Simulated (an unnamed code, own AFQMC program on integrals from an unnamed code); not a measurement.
# CH₂Si (singlet): quantum Monte Carlo beside coupled cluster at scale of all distances = 2.446, cc-pVDZ

Aim: compute CH₂Si (singlet) with auxiliary-field quantum Monte Carlo on the same integrals as coupled cluster, and set the energies side by side.

Program: unnamed code, Gaussian basis, and an in-house AFQMC program on its integrals; all values are calculated. Level of theory: cc-pVDZ, frozen cores. These are calculated values, not measurements.

The runs, in order: PBE (unrestricted); r2SCAN (unrestricted); PBE0 (unrestricted); B3LYP (unrestricted); wB97M-V (unrestricted); B2PLYP (unrestricted); CCSD(T) on RHF; CCSDT(Q) on RHF; Phaseless AFQMC, CISD trial on RHF; Phaseless AFQMC, single-determinant trial on RHF; UHF; CCSD(T) on UHF; Phaseless AFQMC, CISD trial on UHF.

5 further runs of the same task are left out: 5 that didn't finish.

## 1. What is computed

The geometry derives from a PBE0/def2-TZVP stationary point (not a proven minimum). All distances are scaled together.

4 atoms, charge 0, spin multiplicity 1.

Atoms are counted from 1 here; the program's logs count them from 0.

No contacts short enough for the rule that draws bonds.

As a file:

```xyz
4
CH2Si
Si    0.00000    0.00000    1.45701
C     0.00000    0.00000   -2.70591
H     0.00000   -2.22409   -4.17734
H     0.00000    2.22409   -4.17734
```

## 2. PBE (unrestricted)

The input, in.yaml:

```yaml
crystal:
  periodic: [false, false, false]
  atoms:
    - {symbol: Si, position_ang: [0.000000, 0.000000, 1.457011]}
    - {symbol: C, position_ang: [0.000000, 0.000000, -2.705909]}
    - {symbol: H, position_ang: [0.000000, -2.224089, -4.177345]}
    - {symbol: H, position_ang: [0.000000, 2.224089, -4.177345]}
basis:
  gaussian: {orbitals: cc-pVDZ}
magnetization: {spin_polarized: true, initial_magnetization: 0}
hamiltonian: {xc: {name: PBE}}
output: {orbitals: {seedname: orbitals}}
```

Command:

```sh
$ dft run in.yaml --threads 1 --pin off --events-out ev --progress --plain --max-ram 1382MiB
```

The program printed, cut to the lines that bear on the results:

```text
Functional definition: PBE
  name "PBE"
  cite "Perdew, Burke & Ernzerhof, Phys. Rev. Lett. 77, 3865 (1996) doi:10.1103/PhysRevLett.77.3865"
  parent pbe
[...]
534 factors; their error is unknown
[...]
mean field -8925.88571665 eV, -328.0202499042 hartree, gradient 6.9e-6 eV, S^2 2.778428; 32 other end points of the search recorded, 0 dependent functions left out
reference -8925.88576579 eV, -328.0202517101 hartree; 11, 11 occupied and 31, 31 virtual orbitals, 534 factors
Total energy: -8925.88576579 eV, -328.0202517101 hartree
```

Wall time 28 s (1 thread of AMD EPYC 7R43 (Zen 3), shared host).

From the report: ⟨S²⟩ of the determinant 2.778 (pure singlet: 0.00). The determinant is far from a pure spin state, so its energy mixes those of several spin states (harmless only where they are near-degenerate, as at dissociation).

## 3. r2SCAN (unrestricted)

in.yaml: that of step 2 with these lines changed.

```diff
@@ -10,3 +10,2 @@
 magnetization: {spin_polarized: true, initial_magnetization: 0}
-hamiltonian: {xc: {name: PBE}}
-output: {orbitals: {seedname: orbitals}}
+hamiltonian: {xc: {name: r2SCAN}}
```

Same command.

The program printed, cut to the lines that bear on the results:

```text
Functional definition: r2SCAN
  name "r2SCAN"
  cite "Furness, Kaplan, Ning, Perdew & Sun, J. Phys. Chem. Lett. 11, 8208 (2020) doi:10.1021/acs.jpclett.0c02405"
  cite "Furness, Kaplan, Ning, Perdew & Sun, J. Phys. Chem. Lett. 11, 9248 (2020) doi:10.1021/acs.jpclett.0c03077"
  parent r2scan
[...]
534 factors; their error is unknown
[...]
mean field -8930.18617736 eV, -328.1782889202 hartree, gradient 1.7e-6 eV, S^2 2.830960; 29 other end points of the search recorded, 0 dependent functions left out
reference -8930.18619309 eV, -328.1782894985 hartree; 11, 11 occupied and 31, 31 virtual orbitals, 534 factors
Total energy: -8930.18619309 eV, -328.1782894985 hartree
```

Wall time 95 s (1 thread of AMD EPYC 7R43 (Zen 3), shared host).

From the report: ⟨S²⟩ of the determinant 2.831 (pure singlet: 0.00). The determinant is far from a pure spin state, so its energy mixes those of several spin states (harmless only where they are near-degenerate, as at dissociation).

## 4. PBE0 (unrestricted)

in.yaml: that of step 3 with these lines changed.

```diff
@@ -10,2 +10,3 @@
 magnetization: {spin_polarized: true, initial_magnetization: 0}
-hamiltonian: {xc: {name: r2SCAN}}
+hamiltonian: {xc: {name: PBE0}}
+output: {orbitals: {seedname: orbitals}}
```

Same command.

The program printed, cut to the lines that bear on the results:

```text
Functional definition: PBE0
  name "PBE0"
  cite "Adamo & Barone, J. Chem. Phys. 110, 6158 (1999) doi:10.1063/1.478522"
  cite "Perdew, Burke & Ernzerhof, Phys. Rev. Lett. 77, 3865 (1996) doi:10.1103/PhysRevLett.77.3865"
  parent pbe
[...]
407 factors; integrals over basis functions are off by at most 3.9e-4 eV
[...]
mean field -8926.85929863 eV, -328.0560283821 hartree, gradient 2.8e-6 eV, S^2 2.897790; 24 other end points of the search recorded, 0 dependent functions left out
reference -8926.85933577 eV, -328.0560297470 hartree; 11, 11 occupied and 31, 31 virtual orbitals, 407 factors
Total energy: -8926.85933577 eV, -328.0560297470 hartree
```

Wall time 30 s (1 thread of AMD EPYC 7R43 (Zen 3), shared host).

From the report: ⟨S²⟩ of the determinant 2.898 (pure singlet: 0.00). The determinant is far from a pure spin state, so its energy mixes those of several spin states (harmless only where they are near-degenerate, as at dissociation).

## 5. B3LYP (unrestricted)

in.yaml: that of step 4 with these lines changed.

```diff
@@ -10,3 +10,2 @@
 magnetization: {spin_polarized: true, initial_magnetization: 0}
-hamiltonian: {xc: {name: PBE0}}
-output: {orbitals: {seedname: orbitals}}
+hamiltonian: {xc: {name: B3LYP}}
```

The command is unchanged.

The program printed, cut to the lines that bear on the results:

```text
Functional definition: B3LYP
  name "B3LYP"
  cite "Stephens, Devlin, Chabalowski & Frisch, J. Phys. Chem. 98, 11623 (1994) doi:10.1021/j100096a001"
  cite "Becke, Phys. Rev. A 38, 3098 (1988) doi:10.1103/PhysRevA.38.3098"
  cite "Lee, Yang & Parr, Phys. Rev. B 37, 785 (1988) doi:10.1103/PhysRevB.37.785"
  cite "Vosko, Wilk & Nusair, Can. J. Phys. 58, 1200 (1980) doi:10.1139/p80-159"
[...]
407 factors; integrals over basis functions are off by at most 3.9e-4 eV
[...]
mean field -8932.27229358 eV, -328.2549522776 hartree, gradient 4.8e-6 eV, S^2 2.833588; 30 other end points of the search recorded, 0 dependent functions left out
reference -8932.27259746 eV, -328.2549634447 hartree; 11, 11 occupied and 31, 31 virtual orbitals, 407 factors
Total energy: -8932.27259746 eV, -328.2549634447 hartree
```

It took 41 s on 1 thread of AMD EPYC 7R43 (Zen 3), shared host.

From the report: ⟨S²⟩ of the determinant 2.834 (pure singlet: 0.00). The determinant is far from a pure spin state, so its energy mixes those of several spin states (harmless only where they are near-degenerate, as at dissociation).

## 6. wB97M-V (unrestricted)

in.yaml: that of step 5 with these lines changed.

```diff
@@ -10,2 +10,3 @@
 magnetization: {spin_polarized: true, initial_magnetization: 0}
-hamiltonian: {xc: {name: B3LYP}}
+hamiltonian: {xc: {name: wB97M-V}}
+output: {orbitals: {seedname: orbitals}}
```

Launched as before.

The program printed, cut to the lines that bear on the results:

```text
Functional definition: wB97M-V
  name "wB97M-V"
  cite "Mardirossian & Head-Gordon, J. Chem. Phys. 144, 214110 (2016) doi:10.1063/1.4952647"
  cite "Becke, J. Chem. Phys. 107, 8554 (1997) doi:10.1063/1.475007"
  cite "Vydrov & Van Voorhis, J. Chem. Phys. 133, 244103 (2010) doi:10.1063/1.3521275"
  # Of w^i u^j: cxij and so on, Table III.
[...]
  gx(w, u) = 1 - cx + cx01*u + cx10*w
  gss(w, u) = css00 + css04*u^4 + css10*w + css20*w^2 + css43*w^4*u^3
  gos(w, u) = cos00 + cos10*w + (cos20 + cos21*u)*w^2 + (cos60 + cos61*u)*w^6
[...]
      + integral(e_c_pw_mod_opposite_spin*gos(b97_w_opposite, b97_u_opposite)) + vv10(b, c)
407 factors; integrals over basis functions are off by at most 3.9e-4 eV
142 factors; integrals over basis functions are off by at most 3.8e-5 eV
[...]
mean field -8930.21797057 eV, -328.1794572993 hartree, gradient 2.5e-6 eV, S^2 2.888657; 11 other end points of the search recorded, 0 dependent functions left out
reference -8930.21801356 eV, -328.1794588793 hartree; 11, 11 occupied and 31, 31 virtual orbitals, 407 factors
Total energy: -8930.21801356 eV, -328.1794588793 hartree
```

It took 65 s on 1 thread of AMD EPYC 7R43 (Zen 3), shared host.

From the report: ⟨S²⟩ of the determinant 2.889 (pure singlet: 0.00). The determinant is far from a pure spin state, so its energy mixes those of several spin states (harmless only where they are near-degenerate, as at dissociation).

## 7. B2PLYP (unrestricted)

in.yaml: that of step 6 with these lines changed.

```diff
@@ -10,3 +10,3 @@
 magnetization: {spin_polarized: true, initial_magnetization: 0}
-hamiltonian: {xc: {name: wB97M-V}}
-output: {orbitals: {seedname: orbitals}}
+hamiltonian: {xc: {name: B2PLYP}}
+correlation: {electrons: outside_noble_gas}
```

The command is unchanged.

The program printed, cut to the lines that bear on the results:

```text
Functional definition: B2PLYP
  name "B2PLYP"
  cite "Grimme, J. Chem. Phys. 124, 034108 (2006) doi:10.1063/1.2148954"
  cite "Becke, Phys. Rev. A 38, 3098 (1988) doi:10.1103/PhysRevA.38.3098"
  cite "Lee, Yang & Parr, Phys. Rev. B 37, 785 (1988) doi:10.1103/PhysRevB.37.785"
[...]
407 factors; integrals over basis functions are off by at most 3.9e-4 eV
[...]
mean field -8926.22071843 eV, -328.0325609926 hartree, gradient 1.2e-7 eV, S^2 2.933636; 19 other end points of the search recorded, 0 dependent functions left out
6 core orbitals not correlated: weight in the atoms' cores, before any rotation towards them, 1.000 or more for the frozen orbitals, at most 0.000 for the correlated occupied ones
reference -8926.22091034 eV, -328.0325680452 hartree; 5, 5 occupied and 31, 31 virtual orbitals, 407 factors
second order -3.45417430 eV of doubles, -0.00000000 eV of singles
Total energy: -8927.15353740 eV, -328.0668414575 hartree
```

It took 38 s on 1 thread of AMD EPYC 7R43 (Zen 3), shared host.

From the report: ⟨S²⟩ of the determinant 2.934 (pure singlet: 0.00). The determinant is far from a pure spin state, so its energy mixes those of several spin states (harmless only where they are near-degenerate, as at dissociation).

## 8. CCSD(T) on RHF

in.yaml: that of step 7 with these lines changed.

```diff
@@ -9,4 +9,3 @@
   gaussian: {orbitals: cc-pVDZ}
-magnetization: {spin_polarized: true, initial_magnetization: 0}
-hamiltonian: {xc: {name: B2PLYP}}
-correlation: {electrons: outside_noble_gas}
+magnetization: {spin_polarized: false}
+correlation: {method: ccsd_t, electrons: outside_noble_gas, hamiltonian_folder: ham}
```

Same command.

The program printed, cut to the lines that bear on the results:

```text
Functional definition: HF
  name "HF"
  cite "Fock, Z. Phys. 61, 126 (1930) doi:10.1007/BF01340294"
  parent pbe
[...]
407 factors; integrals over basis functions are off by at most 3.9e-4 eV
[...]
mean field -8904.37753973 eV, -327.2298389812 hartree, gradient 1.5e-6 eV, S^2 0.000000; 36 other end points of the search recorded, 0 dependent functions left out; unrestricted orbitals would lower it
[...]
determinant -8904.37753973 eV, -327.2298389812 hartree, with singles and doubles -8914.32495964 eV, -327.5953999204 hartree
determinant -8904.33471232 eV, -327.2282651030 hartree, with singles and doubles -8914.31498194 eV, -327.5950332466 hartree
determinant -8904.31651387 eV, -327.2275963221 hartree, with singles and doubles -8914.28112380 eV, -327.5937889828 hartree
determinant -8902.78125782 eV, -327.1711767030 hartree, with singles and doubles -8911.69923569 eV, -327.4989063448 hartree
determinant -8902.65036218 eV, -327.1663663768 hartree, with singles and doubles -8911.68174389 eV, -327.4982635332 hartree
[...]
determinant -8904.33471232 eV, -327.2282651030 hartree, with singles and doubles -8915.17841298 eV, -327.6267637519 hartree
determinant -8904.31651387 eV, -327.2275963221 hartree, with singles and doubles -8915.15690476 eV, -327.6259733394 hartree
unrestricted determinant -8912.71469440 eV, -327.5362237641 hartree, S^2 2.9834
6 core orbitals not correlated: weight in the atoms' cores, before any rotation towards them, 1.000 or more for the frozen orbitals, at most 0.000 for the correlated occupied ones
reference -8904.33471232 eV, -327.2282651030 hartree; 5, 5 occupied and 31, 31 virtual orbitals, 407 factors
second order -7.27634494 eV of doubles, -0.00000000 eV of singles
cycle   1  -7.78591486 eV  change    -1.5e0 eV  update   2.3e-1
[...]
cycle  33  -10.84364927 eV  change    8.9e-6 eV  update   1.2e-6
perturbative correction -1.15958226 eV, -0.0426138621 hartree
WARN: these amplitudes may be one of several solutions (largest doubles amplitude 0.49, level shift 2.07 eV)
WARN: in the space of 8 natural orbitals, full CI finds another state of this spin 0.384 eV below this run's state, or below the method's energy where it doesn't find this run's state
Total energy: -8916.33794386 eV, -327.6693757258 hartree
```

Wall time 18 s (1 thread of AMD EPYC 7R43 (Zen 3), shared host).

From the report: correlation -12.0032 eV; T1 0.073; largest double amplitude 0.49. The report flags that the cluster equations may have other roots.

This run also writes the integrals to the folder ham.

## 9. CCSDT(Q) on RHF

in.yaml: that of step 8 with these lines changed.

```diff
@@ -10,2 +10,2 @@
 magnetization: {spin_polarized: false}
-correlation: {method: ccsd_t, electrons: outside_noble_gas, hamiltonian_folder: ham}
+correlation: {method: ccsdt_q, electrons: outside_noble_gas}
```

Same command.

The program printed, cut to the lines that bear on the results:

```text
Functional definition: HF
  name "HF"
  cite "Fock, Z. Phys. 61, 126 (1930) doi:10.1007/BF01340294"
  parent pbe
[...]
714 factors; integrals over basis functions are off by at most 1.7e-7 eV
[...]
mean field -8904.37755537 eV, -327.2298395560 hartree, gradient 1.6e-6 eV, S^2 0.000000; 36 other end points of the search recorded, 0 dependent functions left out; unrestricted orbitals would lower it
[...]
determinant -8904.37755537 eV, -327.2298395560 hartree, with singles and doubles -8914.32498226 eV, -327.5954007515 hartree
determinant -8904.33466923 eV, -327.2282635195 hartree, with singles and doubles -8914.31497286 eV, -327.5950329128 hartree
determinant -8904.31650295 eV, -327.2275959211 hartree, with singles and doubles -8914.28112095 eV, -327.5937888782 hartree
determinant -8902.78128494 eV, -327.1711776995 hartree, with singles and doubles -8911.69931314 eV, -327.4989091911 hartree
determinant -8902.65039808 eV, -327.1663676964 hartree, with singles and doubles -8911.68182890 eV, -327.4982666573 hartree
[...]
determinant -8904.33466923 eV, -327.2282635195 hartree, with singles and doubles -8915.17844099 eV, -327.6267647812 hartree
determinant -8904.31650295 eV, -327.2275959211 hartree, with singles and doubles -8915.15693895 eV, -327.6259745961 hartree
unrestricted determinant -8912.71473362 eV, -327.5362252057 hartree, S^2 2.9834
6 core orbitals not correlated: weight in the atoms' cores, before any rotation towards them, 1.000 or more for the frozen orbitals, at most 0.000 for the correlated occupied ones
reference -8904.33466923 eV, -327.2282635195 hartree; 5, 5 occupied and 31, 31 virtual orbitals, 714 factors
second order -7.27647067 eV of doubles, -0.00000000 eV of singles
cycle   1  -7.78597294 eV  change    -1.5e0 eV  update   2.4e-1
[...]
cycle  89  -11.77851085 eV  change    1.1e-7 eV  update   7.2e-7
perturbative correction 0.39337365 eV, 0.0144562152 hartree
WARN: these amplitudes may be one of several solutions (largest doubles amplitude 0.59, level shift 2.07 eV)
WARN: in the space of 8 natural orbitals, full CI finds another state of this spin 0.881 eV below this run's state, or below the method's energy where it doesn't find this run's state
Total energy: -8915.71980643 eV, -327.6466595942 hartree
```

Run time: 40 s. Hardware: 1 thread of AMD EPYC 7R43 (Zen 3), shared host.

From the report: correlation -11.3851 eV; T1 0.076; largest double amplitude 0.59. The report flags that the cluster equations may have other roots.

## 10. Phaseless AFQMC, CISD trial on RHF

It reads the integrals that the CCSD(T) run on this determinant wrote.

Command:

```sh
$ afqmc ham --method phaseless --trial cisd --walkers 60 --populations 1 --least-time 40 --time-step 0.005 --steps-per-block 50 --equilibration-blocks 40 --max-blocks 300 --target-error 0.00076 --factor-cut 1e-05 --seed 4491 --release-times 0.24,0.51,0.99,1.62,2.4 --release-step 0.03 --release-every 4 --taylor-order 6
```

The program printed:

```text
orbitals 36  electrons 5 5  factors 205 of 407
reference energy -327.22826510 Eh
CCSD correlation -0.39849793 Eh in 31 cycles, weight of the determinant in the CISD state 0.4179
energy of the start -327.626763 Eh
 block  time / (1/Eh)  mean weight  energy / Eh
     1     0.250  1.0001  -327.609014
     2     0.500  0.9994  -327.605214
     3     0.750  0.9993  -327.602648
     4     1.000  0.9985  -327.608312
     5     1.250  1.0007  -327.599039
     6     1.500  0.9997  -327.603642
     7     1.750  0.9986  -327.601681
     8     2.000  0.9995  -327.605434
     9     2.250  0.9999  -327.607701
    10     2.500  0.9985  -327.612017
    17     4.250  1.0016  -327.621930
    25     6.250  0.9983  -327.622338
    33     8.250  1.0013  -327.635086
    41    10.250  1.0018  -327.607382
    49    12.250  0.9980  -327.674050
    57    14.250  0.9858  -327.619265
    65    16.250  0.9976  -327.580417
    73    18.250  1.0017  -327.587213
    81    20.250  0.9979  -327.628799
    89    22.250  0.9990  -327.597748
    97    24.250  1.0012  -327.610111
   105    26.250  0.9964  -327.613280
   113    28.250  0.9987  -327.604120
   121    30.250  0.9985  -327.618697
   129    32.250  1.0025  -327.623739
   137    34.250  0.9984  -327.632821
   145    36.250  1.0016  -327.665596
   153    38.250  0.9994  -327.593752
   161    40.250  1.0011  -327.612621
   169    42.250  1.0033  -327.613779
   177    44.250  1.0007  -327.594563
   185    46.250  1.0004  -327.568268
   193    48.250  0.9961  -327.589728
   201    50.250  0.9981  -327.598967
   209    52.250  1.0019  -327.612930
   217    54.250  0.9982  -327.571226
   225    56.250  1.0006  -327.611312
   233    58.250  0.9981  -327.627486
   241    60.250  0.9992  -327.640244
   249    62.250  1.0020  -327.611546
   257    64.250  0.9989  -327.576905
   265    66.250  0.9974  -327.580995
   273    68.250  1.0020  -327.590643
   281    70.250  0.9933  -327.620775
   289    72.250  0.9988  -327.605904
   297    74.250  1.0005  -327.642968
   305    76.250  1.0012  -327.578780
   313    78.250  0.9933  -327.612186
   321    80.250  1.0024  -327.612083
   329    82.250  1.0009  -327.563057
   337    84.250  0.9992  -327.581320
blocks merged  error / Eh  count
     1  0.001377  300
     2  0.001665  150
     4  0.001989  75
     8  0.002467  37
    16  0.002595  18
    32  0.002778  9
released: time / (1/Eh)  energy / Eh  error  mean overlap
  0.24  -327.605527  0.002852  0.9876
  0.51  -327.613877  0.004139  1.0087
  0.99  -327.610476  0.004300  1.0334
  1.62  -327.623618  0.006817  1.0715
  2.40  -327.625308  0.012176  1.0697
energy -327.601273 +/- 0.002595 Eh
```

Hardware: 1 thread of AMD EPYC 7R43 (Zen 3), shared host.

Energy -8914.4848 ± 0.0706 eV. The run doesn't count as converged. Caveats: constraint bias not in the error; error above the target; lower state; other roots.

## 11. Phaseless AFQMC, single-determinant trial on RHF

It reads the integrals that the CCSD(T) run on this determinant wrote.

Command:

```sh
$ afqmc ham --method phaseless --trial hf --walkers 120 --populations 1 --least-time 40 --time-step 0.005 --steps-per-block 20 --equilibration-blocks 160 --max-blocks 600 --target-error 0.00228 --factor-cut 1e-05 --seed 8160 --taylor-order 6
```

The program printed:

```text
orbitals 36  electrons 5 5  factors 205 of 407
reference energy -327.22826510 Eh
CCSD correlation -0.39849793 Eh in 31 cycles, weight of the determinant in the CISD state 0.4179
energy of the start -327.228265 Eh
 block  time / (1/Eh)  mean weight  energy / Eh
     1     0.100  1.0010  -327.262267
     2     0.200  1.0016  -327.287021
     3     0.300  1.0025  -327.312013
     4     0.400  1.0013  -327.332261
     5     0.500  1.0014  -327.357140
     6     0.600  1.0001  -327.371434
     7     0.700  0.9998  -327.377067
     8     0.800  1.0026  -327.388397
     9     0.900  1.0015  -327.403802
    10     1.000  1.0010  -327.423283
    20     2.000  1.0008  -327.525649
    39     3.900  1.0018  -327.527636
    58     5.800  0.9991  -327.530544
    77     7.700  1.0001  -327.516287
    96     9.600  1.0036  -327.541003
   115    11.500  1.0004  -327.473517
   134    13.400  1.0019  -327.602252
   153    15.300  1.0011  -327.606432
   172    17.200  1.0006  -327.535992
   191    19.100  1.0006  -327.515741
   210    21.000  1.0011  -327.617369
   229    22.900  0.9974  -327.624368
   248    24.800  0.9978  -327.470437
   267    26.700  0.9987  -327.488921
   286    28.600  0.9977  -327.550201
   305    30.500  0.9969  -327.576892
   324    32.400  1.0011  -327.520702
   343    34.300  0.9994  -327.537124
   362    36.200  1.0012  -327.519724
   381    38.100  1.0006  -327.557125
   400    40.000  0.9953  -327.656779
   419    41.900  1.0000  -327.575021
   438    43.800  0.9994  -327.538089
   457    45.700  0.9987  -327.474991
   476    47.600  1.0005  -327.498276
   495    49.500  0.9986  -327.492083
   514    51.400  0.9962  -327.451278
   533    53.300  0.9975  -327.482386
   552    55.200  0.9996  -327.554080
   571    57.100  0.9997  -327.526692
   590    59.000  0.9999  -327.498266
   609    60.900  1.0003  -327.579463
   628    62.800  0.9916  -327.546152
   647    64.700  1.0009  -327.519289
   666    66.600  0.9982  -327.563408
   685    68.500  1.0016  -327.503686
   704    70.400  1.0000  -327.525504
   723    72.300  1.0007  -327.539796
   742    74.200  1.0002  -327.533468
blocks merged  error / Eh  count
     1  0.001684  600
     2  0.002150  300
     4  0.002755  150
     8  0.003380  75
    16  0.004380  37
    32  0.004934  18
    64  0.002834  9
energy -327.534089 +/- 0.004934 Eh
```

Energy -8912.6566 ± 0.1343 eV. Caveats: constraint bias not in the error; error above the target; lower state; other roots.

[end of part 1 of 2]
